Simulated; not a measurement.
With PBE (plane waves, PAW), Ge in the diamond structure (Fd-3m) relaxes to a = 5.761 Å. Ge has 4 nearest neighbours from 2.49 Å (tetrahedral).

Electronic character: no gap, with almost no states at the Fermi level (zero-gap or semimetallic).

Measured, for comparison: gap (eV) 0.79 [static lattice; as given in Anna Miglio, Véronique Brousseau-Couture, Emile Godbout et al., npj Computational Materials (2020), arXiv:2011.12765] against 0.00 (no spin–orbit coupling); a (Å) 5.644 [static lattice; 0 K; as given in Daniel Mejia-Rodriguez, S. B. Trickey, Physical review. B. (2018), arXiv:1807.09216] against 5.761. The calculation is for a static lattice.

The cell was relaxed with PBE under the symmetry of its start. Spin–orbit coupling is left out wherever it is not named.

Potentials: the later of the program's two PAW sets.
